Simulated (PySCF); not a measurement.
## `Cl`: ΔSCF against reference XPS values

Measured values to reproduce (core binding energies): Cl 2p3/2 of Cl1 207.22 eV [1]; Cl 2p3/2 of Cl1 207.39 eV [2]; Cl 1s of Cl1 2829.80 eV [6]; Cl 1s of Cl1 2829.80 eV [7]; Cl 1s of Cl1 2829.80 eV [8]. Sources and the comparison follow the method.

Species: HCl.
SMILES with atom numbers: `[ClH:1]`

Cartesian coordinates in Å at the PBE0-D3(BJ)/def2-TZVP level; atoms count from 1:
```
atom  x, y, z in Å
Cl1    0.648   -0.028    0.001
H2    -0.631   -0.001   -0.013
```

Computed, not measured: PySCF 2.14.0, delta-SCF UKS SCAN, pcX-3 on the ionised atom, pcseg-2 elsewhere, spin-free X2C. Binding energies are ΔSCF values: E(core-ionised, relaxed orbitals) − E(ground state) at a fixed geometry, referred to the vacuum level.

```
atom           environment     level  this calculation (eV)  reference (eV)  difference (eV)  source
 Cl1  chlorine bonded to H  Cl 2p3/2                 207.34          207.22            +0.12     [1]
 Cl1  chlorine bonded to H  Cl 2p3/2                 207.34          207.39            -0.05     [2]
 Cl1  chlorine bonded to H     Cl 1s                2830.04         2821.42            +8.62     [3]
 Cl1  chlorine bonded to H     Cl 1s                2830.04         2821.43            +8.61     [4]
 Cl1  chlorine bonded to H     Cl 1s                2830.04         2823.70            +6.34     [5]
 Cl1  chlorine bonded to H     Cl 1s                2830.04         2829.80            +0.24     [6]
 Cl1  chlorine bonded to H     Cl 1s                2830.04         2829.80            +0.24     [7]
 Cl1  chlorine bonded to H     Cl 1s                2830.04         2829.80            +0.24     [8]
 Cl1  chlorine bonded to H     Cl 1s                2830.04         2830.10            -0.06     [9]
```

[1] measured, gas; Jolly, Perry, The calculation of atomic charges by an electronegativity equalization procedure, LBL-2565 (Inorg. Chem. 1974, 13, 2686) Note: scanned preprint of 1974; its energy scale lies about 0.1-0.2 eV below the 1984 compilation (compare Si(CH3)4 105.82 with 105.96).
[2] measured, gas; Beach, A photoelectron spectroscopic study of bonding in inorganic and organometallic compounds, PhD thesis, LBL 1985
[3] computed, CVS-FCI/ACVTZ, gas; Reference energies for non-relativistic core ionization potentials, arXiv:2604.05920 Note: vertical, non-relativistic; basis ACVTZ (aug-cc-pCVXZ family as the paper defines it).
[4] computed, CVS-FCI/ACVQZ, gas; Reference energies for non-relativistic core ionization potentials, arXiv:2604.05920 Note: vertical, non-relativistic; basis ACVQZ (aug-cc-pCVXZ family as the paper defines it).
[5] computed, CVS-FCI/ACVDZ, gas; Reference energies for non-relativistic core ionization potentials, arXiv:2604.05920 Note: vertical, non-relativistic; basis ACVDZ (aug-cc-pCVXZ family as the paper defines it).
[6] measured, gas; Cunha, Hait, Kang, Mao, Head-Gordon, J. Phys. Chem. Lett. 2022, 13, 3438 (arXiv:2111.08405)
[7] measured, gas; Reference energies for non-relativistic core ionization potentials, arXiv:2604.05920
[8] measured, gas; Zheng, Zhang, Jin, Southworth, Cheng, Phys. Chem. Chem. Phys. 2022, 24, 13587
[9] computed, SFX2C-1e-ΔCCSD(T)/cc-pCVTZ-unc* + high-level relativistic corrections, gas; Zheng, Zhang, Jin, Southworth, Cheng, Phys. Chem. Chem. Phys. 2022, 24, 13587

Problem. How well does this level of theory reproduce the measurements here?

Solution. Over the 3 different measured values (2 distinct lines) the mean signed difference is +0.10 eV, the mean unsigned one 0.14 eV and the largest 0.24 eV; the computed references in the table aren't counted. The calculation is vertical and has no vibrational structure, and measured positions depend on the energy calibration.

Spin–orbit coupling isn't in the SCF: each 2p doublet comes from a relaxed spin-free hole plus a matrix of the shell (mean-field spin–orbit coupling and the ground-state 2p splitting), with 2p3/2 averaged over its two sublevels. 2p1/2 minus 2p3/2 (ligand field included): Cl 1.66 eV. Isolated species at its PBE0-D3(BJ)/def2-TZVP geometry, gas phase.

The run took 3.0 s wall on Arm Neoverse V2, one thread, no GPU, on a shared host, and the process peaked at 0.30 GiB of memory.
